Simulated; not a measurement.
ZrS₂, first-principles data

ZrS$_{2}$:
```yaml
crystal:
  lattice:
    - [3.69146, 0.00000, 0.00000]
    - [-1.84573, 3.19690, 0.00000]
    - [0.00000, 0.00000, 6.09850]
  atoms:
    - { symbol: Zr, position: [0.00000, 0.00000, 0.00000] }
    - { symbol: S, position: [0.66667, 0.33333, 0.76443] }
    - { symbol: S, position: [0.33333, 0.66667, 0.23557] }
```

Space group P-3m1 (No. 164), CdI2 type; conventional cell a = b = 3.6915 Å, c = 6.0985 Å, α = β = 90.00°, γ = 120.00°.

Method: DFT-r²SCAN with PAW potentials. Geometry: relaxed at this level of theory. Other levels are named where they apply.

### Cell and energy

```json
{
  "volume_per_atom": "23.99 Å³",
  "density": "3.58 g/cm³",
  "Formation energy from the elements (no fitted shifts)": "-1796 meV/atom"
}
```

### Electronic structure

```json
{
  "band_gap": "1.37 eV (indirect)",
  "valence_band_maximum": "on the K–Γ line, 78 % of the way from K",
  "conduction_band_minimum": "at L (3 equivalent valleys)",
  "smallest_direct_gap_on_the_standard_path": "2.00 eV"
}
```

Measured values beside these (the calculation is for a static lattice, so differences also hold thermal and zero-point effects unless the basis says static lattice):

| quantity | measured | r²SCAN | basis and source |
|---|---|---|---|
| gap (eV) | 1.70 | 1.37 (no spin–orbit coupling) | fundamental, indirect; temperature not stated; as given in Miłosz Rybak, Tomasz Woźniak, Magdalena Birowska et al., Nanomaterials (2022), arXiv:2210.12074 |
| a (Å) | 3.662 | 3.691 | temperature not stated; as given in Torbjörn Björkman, The Journal of Chemical Physics (2014), arXiv:1406.2436 |
| c (Å) | 5.805 | 6.099 | temperature not stated; as given in Torbjörn Björkman, The Journal of Chemical Physics (2014), arXiv:1406.2436 |
| ΔH_f (eV/atom) | -1.96 | -1.80 | room temperature; 298 K; as given in Yubo Zhang, Daniil A. Kitchaev, Julia Yang et al., npj Computational Materials (2018), doi:10.1038/s41524-018-0065-z |

The cell was relaxed with r²SCAN under the symmetry of its start. The run is not spin-polarised. A crystal of weakly bound layers computed without a dispersion correction: the cell and the soft elastic constants depend strongly on that. The references are the lowest solids computed at this level, not always the standard phases. Spin–orbit coupling is left out wherever it is not named.

Potentials: the earlier of the program's two PAW sets. The files were generated under PBE; for other functionals the program regenerates the frozen cores, and for LDA and PBEsol the local potential too.
